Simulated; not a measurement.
# The nitrogen atom (quartet): density functionals in def2-TZVPD

Aim: run the nitrogen atom (quartet) with a set of functionals in one basis and compare levels, spin and time.

Program: an electronic-structure code, Gaussian basis. Level of theory: def2-TZVPD, all electrons in the functionals, frozen cores in the correlation of double hybrids and RPA. These are calculated values, not measurements.

Plan: SPW92, PBE, BLYP, revPBE, r2SCAN, B97M-V, PBE0, B3LYP, r2SCANh, r2SCAN0, BHLYP, CAM-B3LYP, wB97X-V, wB97M-V, HSE06, B2PLYP, PBE-QIDH, RPA-PBE.

## 1. The atom

A free atom, in its lowest state of this spin that the program finds.

1 atom, charge 0, spin multiplicity 4.

No dispersion term is added; B97M-V, wB97X-V, wB97M-V hold VV10 nonlocal correlation. B3LYP takes the VWN-RPA correlation. HSE06 is the plane-wave form.

## 2. SPW92 (unrestricted)

File in.yaml:

```yaml
crystal:
  periodic: [false, false, false]
  atoms:
    - {symbol: N, position_ang: [0.000000, 0.000000, 0.000000]}
basis:
  gaussian: {orbitals: def2-TZVPD}
magnetization: {spin_polarized: true, initial_magnetization: 3}
hamiltonian: {xc: {name: SPW92}}
```

On the command line:

```
$ dft run in.yaml --threads 1 --pin off --events-out ev --progress --plain --max-ram 2393MiB
```

The log of the run:

```text
Functional definition: SPW92
  name "SPW92"
  cite "Dirac, Proc. Camb. Phil. Soc. 26, 376 (1930) doi:10.1017/S0305004100016108"
  cite "Slater, Phys. Rev. 81, 385 (1951) doi:10.1103/PhysRev.81.385"
  cite "Perdew & Wang, Phys. Rev. B 45, 13244 (1992) doi:10.1103/PhysRevB.45.13244"
  exchange = slater_x
  correlation = pw_c
179 factors; their error is unknown
mean field evaluation 1: about -1472.6528 eV, gradient 8.7e0 eV
mean field evaluation 2: about -1472.6901 eV, gradient 8.1e0 eV
mean field evaluation 4: about -1472.9677 eV, gradient 2.8e-3 eV
mean field evaluation 8: about -1472.9675 eV, gradient 1.2e-5 eV
mean field -1472.96751532 eV, -54.1305577749 hartree, gradient 1.2e-5 eV, S^2 3.753285; 0 other end points of the search recorded, 0 dependent functions left out
reference -1472.96753125 eV, -54.1305583603 hartree; 5, 2 occupied and 32, 35 virtual orbitals, 179 factors
Total energy: -1472.96753125 eV, -54.1305583603 hartree
```

It took 0.09 s on 1 thread of Intel Xeon 6975P-C, shared host.

From the report: ⟨S²⟩ of the determinant 3.753 (pure quartet: 3.75).

## 3. PBE (unrestricted)

in.yaml, as its differences from that of step 2:

```diff
@@ -7,2 +7,3 @@
 magnetization: {spin_polarized: true, initial_magnetization: 3}
-hamiltonian: {xc: {name: SPW92}}
+hamiltonian: {xc: {name: PBE}}
+output: {orbitals: {seedname: orbitals}}
```

Launched as before.

The log of the run:

```text
Functional definition: PBE
  name "PBE"
  cite "Perdew, Burke & Ernzerhof, Phys. Rev. Lett. 77, 3865 (1996) doi:10.1103/PhysRevLett.77.3865"
  parent pbe
  parameter kappa = 0.804
  parameter beta = 0.06672455060314922
  exchange = pbe_x(kappa = kappa, mu = beta*pi^2/3)
  correlation = pbe_c(beta = beta)
179 factors; their error is unknown
mean field evaluation 1: about -1483.5604 eV, gradient 8.9e0 eV
mean field evaluation 2: about -1483.6147 eV, gradient 8.0e0 eV
mean field evaluation 4: about -1483.8982 eV, gradient 2.9e-3 eV
mean field evaluation 8: about -1483.8977 eV, gradient 1.2e-5 eV
mean field -1483.89774448 eV, -54.5322362876 hartree, gradient 2.0e-5 eV, S^2 3.752573; 0 other end points of the search recorded, 0 dependent functions left out
reference -1483.89776394 eV, -54.5322370028 hartree; 5, 2 occupied and 32, 35 virtual orbitals, 179 factors
Total energy: -1483.89776394 eV, -54.5322370028 hartree
```

Run time: 0.15 s. Hardware: 1 thread of Intel Xeon 6975P-C, shared host.

From the report: ⟨S²⟩ of the determinant 3.753 (pure quartet: 3.75).

## 4. BLYP (unrestricted)

in.yaml, as its differences from that of step 3:

```diff
@@ -7,3 +7,2 @@
 magnetization: {spin_polarized: true, initial_magnetization: 3}
-hamiltonian: {xc: {name: PBE}}
-output: {orbitals: {seedname: orbitals}}
+hamiltonian: {xc: {name: BLYP}}
```

Launched as before.

The log of the run:

```text
Functional definition: BLYP
  name "BLYP"
  cite "Becke, Phys. Rev. A 38, 3098 (1988) doi:10.1103/PhysRevA.38.3098"
  cite "Lee, Yang & Parr, Phys. Rev. B 37, 785 (1988) doi:10.1103/PhysRevB.37.785"
  parameter beta = 0.0042
  parameter a = 0.04918
  parameter b = 0.132
  parameter c = 0.2533
  parameter d = 0.349
  exchange = b88_x(beta = beta)
  correlation = lyp_c(a = a, b = b, c = c, d = d)
179 factors; their error is unknown
mean field evaluation 1: about -1485.0631 eV, gradient 9.7e0 eV
mean field evaluation 2: about -1485.0891 eV, gradient 9.2e0 eV
mean field evaluation 4: about -1485.4560 eV, gradient 1.1e-2 eV
mean field evaluation 8: about -1485.4556 eV, gradient 2.6e-5 eV
mean field -1485.45558965 eV, -54.5894860417 hartree, gradient 2.6e-5 eV, S^2 3.753141; 0 other end points of the search recorded, 0 dependent functions left out
reference -1485.45575568 eV, -54.5894921430 hartree; 5, 2 occupied and 32, 35 virtual orbitals, 179 factors
Total energy: -1485.45575568 eV, -54.5894921430 hartree
```

Run time: 0.15 s. Hardware: 1 thread of Intel Xeon 6975P-C, shared host.

From the report: ⟨S²⟩ of the determinant 3.753 (pure quartet: 3.75).

## 5. revPBE (unrestricted)

in.yaml, as its differences from that of step 4:

```diff
@@ -7,2 +7,2 @@
 magnetization: {spin_polarized: true, initial_magnetization: 3}
-hamiltonian: {xc: {name: BLYP}}
+hamiltonian: {xc: {name: revPBE}}
```

The command is unchanged.

The log of the run:

```text
Functional definition: revPBE
  name "revPBE"
  cite "Zhang & Yang, Phys. Rev. Lett. 80, 890 (1998) doi:10.1103/PhysRevLett.80.890"
  cite "Perdew, Burke & Ernzerhof, Phys. Rev. Lett. 77, 3865 (1996) doi:10.1103/PhysRevLett.77.3865"
  parameter kappa = 1.245
  parameter beta = 0.06672455060314922
  exchange = pbe_x(kappa = kappa, mu = beta*pi^2/3)
  correlation = pbe_c(beta = beta)
179 factors; their error is unknown
mean field evaluation 1: about -1485.0883 eV, gradient 8.7e0 eV
mean field evaluation 2: about -1485.1510 eV, gradient 7.6e0 eV
mean field evaluation 4: about -1485.4107 eV, gradient 7.9e-4 eV
mean field evaluation 8: about -1485.4104 eV, gradient 7.9e-6 eV
mean field -1485.41041726 eV, -54.5878259869 hartree, gradient 1.3e-5 eV, S^2 3.752748; 0 other end points of the search recorded, 0 dependent functions left out
reference -1485.41044088 eV, -54.5878268549 hartree; 5, 2 occupied and 32, 35 virtual orbitals, 179 factors
Total energy: -1485.41044088 eV, -54.5878268549 hartree
```

It took 0.15 s on 1 thread of Intel Xeon 6975P-C, shared host.

From the report: ⟨S²⟩ of the determinant 3.753 (pure quartet: 3.75).

## 6. r2SCAN (unrestricted)

in.yaml, as its differences from that of step 5:

```diff
@@ -7,2 +7,2 @@
 magnetization: {spin_polarized: true, initial_magnetization: 3}
-hamiltonian: {xc: {name: revPBE}}
+hamiltonian: {xc: {name: r2SCAN}}
```

The command is unchanged.

The log of the run:

```text
Functional definition: r2SCAN
  name "r2SCAN"
  cite "Furness, Kaplan, Ning, Perdew & Sun, J. Phys. Chem. Lett. 11, 8208 (2020) doi:10.1021/acs.jpclett.0c02405"
  cite "Furness, Kaplan, Ning, Perdew & Sun, J. Phys. Chem. Lett. 11, 9248 (2020) doi:10.1021/acs.jpclett.0c03077"
  parent r2scan
  parameter k0 = 0.174
  parameter k1 = 0.065
  parameter a1 = 4.9479
  exchange = r2scan_x(k0 = k0, k1 = k1, a1 = a1)
  correlation = r2scan_c
179 factors; their error is unknown
mean field evaluation 1: about -1485.0127 eV, gradient 7.9e0 eV
mean field evaluation 2: about -1485.1247 eV, gradient 5.1e0 eV
mean field evaluation 4: about -1485.2302 eV, gradient 6.3e-3 eV
mean field evaluation 8: about -1485.2268 eV, gradient 4.0e-4 eV
mean field -1485.22684816 eV, -54.5810799469 hartree, gradient 4.5e-5 eV, S^2 3.754792; 0 other end points of the search recorded, 0 dependent functions left out
reference -1485.22685364 eV, -54.5810801482 hartree; 5, 2 occupied and 32, 35 virtual orbitals, 179 factors
Total energy: -1485.22685364 eV, -54.5810801482 hartree
```

It took 0.39 s on 1 thread of Intel Xeon 6975P-C, shared host.

From the report: ⟨S²⟩ of the determinant 3.755 (pure quartet: 3.75).

## 7. B97M-V (unrestricted)

in.yaml, as its differences from that of step 6:

```diff
@@ -7,2 +7,2 @@
 magnetization: {spin_polarized: true, initial_magnetization: 3}
-hamiltonian: {xc: {name: r2SCAN}}
+hamiltonian: {xc: {name: B97M-V}}
```

Launched as before.

The log of the run, shortened:

```text
Functional definition: B97M-V
  name "B97M-V"
  cite "Mardirossian & Head-Gordon, J. Chem. Phys. 142, 074111 (2015) doi:10.1063/1.4907719"
  cite "Becke, J. Chem. Phys. 107, 8554 (1997) doi:10.1063/1.475007"
  cite "Vydrov & Van Voorhis, J. Chem. Phys. 133, 244103 (2010) doi:10.1063/1.3521275"
  # Of w^i u^j: cxij and so on, Table III.
[...]
  gx(w, u) = cx00 + cx01*u + cx02*u^2 + (cx10 + cx11*u)*w
  gss(w, u) = css00 + css02*u^2 + css10*w + (css32*w^3 + css42*w^4)*u^2
  gos(w, u) = cos00 + cos01*u + cos03*u^3 + cos10*w + cos32*w^3*u^2
[...]
      + integral(e_c_pw_mod_opposite_spin*gos(b97_w_opposite, b97_u_opposite)) + vv10(b, c)
179 factors; their error is unknown
[...]
mean field -1485.69488413 eV, -54.5982799516 hartree, gradient 5.3e-6 eV, S^2 3.756904; 0 other end points of the search recorded, 0 dependent functions left out
reference -1485.69490918 eV, -54.5982808722 hartree; 5, 2 occupied and 32, 35 virtual orbitals, 179 factors
Total energy: -1485.69490918 eV, -54.5982808722 hartree
```

Run time: 0.33 s. Hardware: 1 thread of Intel Xeon 6975P-C, shared host.

From the report: ⟨S²⟩ of the determinant 3.757 (pure quartet: 3.75).

## 8. PBE0 (unrestricted)

in.yaml, as its differences from that of step 7:

```diff
@@ -7,2 +7,3 @@
 magnetization: {spin_polarized: true, initial_magnetization: 3}
-hamiltonian: {xc: {name: B97M-V}}
+hamiltonian: {xc: {name: PBE0}}
+output: {orbitals: {seedname: orbitals}}
```

Launched as before.

The log of the run:

```text
Functional definition: PBE0
  name "PBE0"
  cite "Adamo & Barone, J. Chem. Phys. 110, 6158 (1999) doi:10.1063/1.478522"
  cite "Perdew, Burke & Ernzerhof, Phys. Rev. Lett. 77, 3865 (1996) doi:10.1103/PhysRevLett.77.3865"
  parent pbe
  parameter a = 0.25
  parameter kappa = 0.804
  parameter beta = 0.06672455060314922
  exchange = (1 - a)*pbe_x(kappa = kappa, mu = beta*pi^2/3) + a*exact_x
  correlation = pbe_c(beta = beta)
179 factors; their error is unknown
mean field evaluation 1: about -1484.0646 eV, gradient 6.3e0 eV
mean field evaluation 2: about -1484.1583 eV, gradient 3.4e0 eV
mean field evaluation 4: about -1484.2058 eV, gradient 5.2e-3 eV
mean field evaluation 8: about -1484.2147 eV, gradient 9.3e-5 eV
mean field -1484.21466639 eV, -54.5438829531 hartree, gradient 1.3e-5 eV, S^2 3.753082; 0 other end points of the search recorded, 0 dependent functions left out
reference -1484.21468210 eV, -54.5438835302 hartree; 5, 2 occupied and 32, 35 virtual orbitals, 179 factors
Total energy: -1484.21468210 eV, -54.5438835302 hartree
```

Run time: 0.18 s. Hardware: 1 thread of Intel Xeon 6975P-C, shared host.

From the report: ⟨S²⟩ of the determinant 3.753 (pure quartet: 3.75).

## 9. B3LYP (unrestricted)

in.yaml, as its differences from that of step 8:

```diff
@@ -7,3 +7,2 @@
 magnetization: {spin_polarized: true, initial_magnetization: 3}
-hamiltonian: {xc: {name: PBE0}}
-output: {orbitals: {seedname: orbitals}}
+hamiltonian: {xc: {name: B3LYP}}
```

Same command.

The log of the run:

```text
Functional definition: B3LYP
  name "B3LYP"
  cite "Stephens, Devlin, Chabalowski & Frisch, J. Phys. Chem. 98, 11623 (1994) doi:10.1021/j100096a001"
  cite "Becke, Phys. Rev. A 38, 3098 (1988) doi:10.1103/PhysRevA.38.3098"
  cite "Lee, Yang & Parr, Phys. Rev. B 37, 785 (1988) doi:10.1103/PhysRevB.37.785"
  cite "Vosko, Wilk & Nusair, Can. J. Phys. 58, 1200 (1980) doi:10.1139/p80-159"
  parameter a0 = 0.2
  parameter ax = 0.72
  parameter ac = 0.81
  exchange = (1 - a0 - ax)*slater_x + ax*b88_x + a0*exact_x
  correlation = (1 - ac)*vwn_rpa_c + ac*lyp_c
179 factors; their error is unknown
mean field evaluation 1: about -1485.6457 eV, gradient 7.3e0 eV
mean field evaluation 2: about -1485.7517 eV, gradient 4.8e0 eV
mean field evaluation 4: about -1485.8445 eV, gradient 2.9e-3 eV
mean field evaluation 8: about -1485.8516 eV, gradient 1.5e-4 eV
mean field -1485.85164588 eV, -54.6040408395 hartree, gradient 1.2e-5 eV, S^2 3.753630; 0 other end points of the search recorded, 0 dependent functions left out
reference -1485.85177728 eV, -54.6040456687 hartree; 5, 2 occupied and 32, 35 virtual orbitals, 179 factors
Total energy: -1485.85177728 eV, -54.6040456687 hartree
```

Run time: 0.18 s. Hardware: 1 thread of Intel Xeon 6975P-C, shared host.

From the report: ⟨S²⟩ of the determinant 3.754 (pure quartet: 3.75).

## 10. r2SCANh (unrestricted)

in.yaml, as its differences from that of step 9:

```diff
@@ -7,2 +7,2 @@
 magnetization: {spin_polarized: true, initial_magnetization: 3}
-hamiltonian: {xc: {name: B3LYP}}
+hamiltonian: {xc: {name: r2SCANh}}
```

The command is unchanged.

The log of the run:

```text
Functional definition: r2SCANh
  name "r2SCANh"
  cite "Bursch, Neugebauer, Ehlert & Grimme, J. Chem. Phys. 156, 134105 (2022) doi:10.1063/5.0086040"
  cite "Furness, Kaplan, Ning, Perdew & Sun, J. Phys. Chem. Lett. 11, 8208 (2020) doi:10.1021/acs.jpclett.0c02405"
  cite "Furness, Kaplan, Ning, Perdew & Sun, J. Phys. Chem. Lett. 11, 9248 (2020) doi:10.1021/acs.jpclett.0c03077"
  parent r2scan
  parameter a = 0.1
  parameter k0 = 0.174
  parameter k1 = 0.065
  parameter a1 = 4.9479
  exchange = (1 - a)*r2scan_x(k0 = k0, k1 = k1, a1 = a1) + a*exact_x
  correlation = r2scan_c
179 factors; their error is unknown
mean field evaluation 1: about -1485.0686 eV, gradient 7.1e0 eV
mean field evaluation 2: about -1485.1703 eV, gradient 3.9e0 eV
mean field evaluation 4: about -1485.2300 eV, gradient 3.1e-3 eV
mean field evaluation 8: about -1485.2306 eV, gradient 2.3e-4 eV
mean field -1485.23059110 eV, -54.5812174974 hartree, gradient 2.5e-5 eV, S^2 3.754905; 0 other end points of the search recorded, 0 dependent functions left out
reference -1485.23059607 eV, -54.5812176802 hartree; 5, 2 occupied and 32, 35 virtual orbitals, 179 factors
Total energy: -1485.23059607 eV, -54.5812176802 hartree
```

Run time: 0.33 s. Hardware: 1 thread of Intel Xeon 6975P-C, shared host.

From the report: ⟨S²⟩ of the determinant 3.755 (pure quartet: 3.75).

## 11. r2SCAN0 (unrestricted)

in.yaml, as its differences from that of step 10:

```diff
@@ -7,2 +7,2 @@
 magnetization: {spin_polarized: true, initial_magnetization: 3}
-hamiltonian: {xc: {name: r2SCANh}}
+hamiltonian: {xc: {name: r2SCAN0}}
```

Launched as before.

The log of the run:

```text
Functional definition: r2SCAN0
  name "r2SCAN0"
  cite "Bursch, Neugebauer, Ehlert & Grimme, J. Chem. Phys. 156, 134105 (2022) doi:10.1063/5.0086040"
  cite "Furness, Kaplan, Ning, Perdew & Sun, J. Phys. Chem. Lett. 11, 8208 (2020) doi:10.1021/acs.jpclett.0c02405"
  cite "Furness, Kaplan, Ning, Perdew & Sun, J. Phys. Chem. Lett. 11, 9248 (2020) doi:10.1021/acs.jpclett.0c03077"
  parent r2scan
  parameter a = 0.25
  parameter k0 = 0.174
  parameter k1 = 0.065
  parameter a1 = 4.9479
  exchange = (1 - a)*r2scan_x(k0 = k0, k1 = k1, a1 = a1) + a*exact_x
  correlation = r2scan_c
179 factors; their error is unknown
mean field evaluation 1: about -1485.1284 eV, gradient 6.1e0 eV
mean field evaluation 2: about -1485.2081 eV, gradient 2.5e0 eV
mean field evaluation 4: about -1485.2316 eV, gradient 2.2e-3 eV
mean field evaluation 8: about -1485.2381 eV, gradient 7.7e-4 eV
mean field -1485.23808284 eV, -54.5814928138 hartree, gradient 5.7e-5 eV, S^2 3.755075; 0 other end points of the search recorded, 0 dependent functions left out
reference -1485.23808706 eV, -54.5814929691 hartree; 5, 2 occupied and 32, 35 virtual orbitals, 179 factors
Total energy: -1485.23808706 eV, -54.5814929691 hartree
```

Wall time 0.3 s (1 thread of Intel Xeon 6975P-C, shared host).

From the report: ⟨S²⟩ of the determinant 3.755 (pure quartet: 3.75).

## 12. BHLYP (unrestricted)

in.yaml, as its differences from that of step 11:

```diff
@@ -7,2 +7,2 @@
 magnetization: {spin_polarized: true, initial_magnetization: 3}
-hamiltonian: {xc: {name: r2SCAN0}}
+hamiltonian: {xc: {name: BHLYP}}
```

Launched as before.

The log of the run:

```text
Functional definition: BHLYP
  name "BHLYP"
  cite "Becke, J. Chem. Phys. 98, 1372 (1993) doi:10.1063/1.464304"
  cite "Becke, Phys. Rev. A 38, 3098 (1988) doi:10.1103/PhysRevA.38.3098"
  cite "Lee, Yang & Parr, Phys. Rev. B 37, 785 (1988) doi:10.1103/PhysRevB.37.785"
  parameter a = 0.5
  exchange = (1 - a)*b88_x + a*exact_x
  correlation = lyp_c
193 factors; their error is unknown
mean field evaluation 1: about -1485.4002 eV, gradient 5.1e0 eV
mean field evaluation 2: about -1485.4662 eV, gradient 1.5e0 eV
mean field evaluation 4: about -1485.4749 eV, gradient 9.9e-3 eV
mean field evaluation 8: about -1485.4938 eV, gradient 5.5e-4 eV
mean field -1485.49379885 eV, -54.5908902037 hartree, gradient 5.4e-5 eV, S^2 3.754451; 0 other end points of the search recorded, 0 dependent functions left out
reference -1485.49389360 eV, -54.5908936858 hartree; 5, 2 occupied and 32, 35 virtual orbitals, 193 factors
Total energy: -1485.49389360 eV, -54.5908936858 hartree
```

Run time: 0.24 s. Hardware: 1 thread of Intel Xeon 6975P-C, shared host.

From the report: ⟨S²⟩ of the determinant 3.754 (pure quartet: 3.75).

## 13. CAM-B3LYP (unrestricted)

in.yaml, as its differences from that of step 12:

```diff
@@ -7,2 +7,2 @@
 magnetization: {spin_polarized: true, initial_magnetization: 3}
-hamiltonian: {xc: {name: BHLYP}}
+hamiltonian: {xc: {name: CAM-B3LYP}}
```

The command is unchanged.

The log of the run, shortened:

```text
Functional definition: CAM-B3LYP
  name "CAM-B3LYP"
  cite "Yanai, Tew & Handy, Chem. Phys. Lett. 393, 51 (2004) doi:10.1016/j.cplett.2004.06.011"
  cite "Iikura, Tsuneda, Yanai & Hirao, J. Chem. Phys. 115, 3540 (2001) doi:10.1063/1.1383587"
  cite "Becke, Phys. Rev. A 38, 3098 (1988) doi:10.1103/PhysRevA.38.3098"
  cite "Lee, Yang & Parr, Phys. Rev. B 37, 785 (1988) doi:10.1103/PhysRevB.37.785"
  cite "Vosko, Wilk & Nusair, Can. J. Phys. 58, 1200 (1980) doi:10.1139/p80-159"
[...]
  # Exact exchange under (alpha + beta erf(omega r))/r, Becke's under what is left of 1/r.
[...]
179 factors; their error is unknown
47 factors; integrals over basis functions are off by at most 6.2e-5 eV
[...]
mean field -1485.27095010 eV, -54.5827006634 hartree, gradient 4.3e-5 eV, S^2 3.753328; 0 other end points of the search recorded, 0 dependent functions left out
reference -1485.27101306 eV, -54.5827029772 hartree; 5, 2 occupied and 32, 35 virtual orbitals, 179 factors
Total energy: -1485.27101306 eV, -54.5827029772 hartree
```

It took 0.18 s on 1 thread of Intel Xeon 6975P-C, shared host.

From the report: ⟨S²⟩ of the determinant 3.753 (pure quartet: 3.75).

## 14. wB97X-V (unrestricted)

in.yaml, as its differences from that of step 13:

```diff
@@ -7,2 +7,2 @@
 magnetization: {spin_polarized: true, initial_magnetization: 3}
-hamiltonian: {xc: {name: CAM-B3LYP}}
+hamiltonian: {xc: {name: wB97X-V}}
```

Launched as before.

The log of the run, shortened:

```text
Functional definition: wB97X-V
  name "wB97X-V"
  cite "Mardirossian & Head-Gordon, Phys. Chem. Chem. Phys. 16, 9904 (2014) doi:10.1039/C3CP54374A"
  cite "Becke, J. Chem. Phys. 107, 8554 (1997) doi:10.1063/1.475007"
  cite "Vydrov & Van Voorhis, J. Chem. Phys. 133, 244103 (2010) doi:10.1063/1.3521275"
[...]
      + integral(e_c_pw_opposite_spin*poly(b97_u_opposite, cos0, cos1)) + vv10(b, c)
179 factors; their error is unknown
39 factors; integrals over basis functions are off by at most 1.2e-4 eV
[...]
mean field -1485.37048550 eV, -54.5863585220 hartree, gradient 6.9e-5 eV, S^2 3.753530; 0 other end points of the search recorded, 0 dependent functions left out
reference -1485.37048573 eV, -54.5863585302 hartree; 5, 2 occupied and 32, 35 virtual orbitals, 179 factors
Total energy: -1485.37048573 eV, -54.5863585302 hartree
```

Wall time 0.33 s (1 thread of Intel Xeon 6975P-C, shared host).

From the report: ⟨S²⟩ of the determinant 3.754 (pure quartet: 3.75).

## 15. wB97M-V (unrestricted)

in.yaml, as its differences from that of step 14:

```diff
@@ -7,2 +7,3 @@
 magnetization: {spin_polarized: true, initial_magnetization: 3}
-hamiltonian: {xc: {name: wB97X-V}}
+hamiltonian: {xc: {name: wB97M-V}}
+output: {orbitals: {seedname: orbitals}}
```

The command is unchanged.

The log of the run, shortened:

```text
Functional definition: wB97M-V
  name "wB97M-V"
  cite "Mardirossian & Head-Gordon, J. Chem. Phys. 144, 214110 (2016) doi:10.1063/1.4952647"
  cite "Becke, J. Chem. Phys. 107, 8554 (1997) doi:10.1063/1.475007"
  cite "Vydrov & Van Voorhis, J. Chem. Phys. 133, 244103 (2010) doi:10.1063/1.3521275"
  # Of w^i u^j: cxij and so on, Table III.
[...]
  gx(w, u) = 1 - cx + cx01*u + cx10*w
  gss(w, u) = css00 + css04*u^4 + css10*w + css20*w^2 + css43*w^4*u^3
  gos(w, u) = cos00 + cos10*w + (cos20 + cos21*u)*w^2 + (cos60 + cos61*u)*w^6
[...]
      + integral(e_c_pw_mod_opposite_spin*gos(b97_w_opposite, b97_u_opposite)) + vv10(b, c)
179 factors; their error is unknown
39 factors; integrals over basis functions are off by at most 1.2e-4 eV
[...]
mean field -1485.54195799 eV, -54.5926600197 hartree, gradient 3.8e-5 eV, S^2 3.753260; 0 other end points of the search recorded, 0 dependent functions left out
reference -1485.54197603 eV, -54.5926606826 hartree; 5, 2 occupied and 32, 35 virtual orbitals, 179 factors
Total energy: -1485.54197603 eV, -54.5926606826 hartree
```

Wall time 0.33 s (1 thread of Intel Xeon 6975P-C, shared host).

From the report: ⟨S²⟩ of the determinant 3.753 (pure quartet: 3.75).

(Part 1 of 2 ends here.)
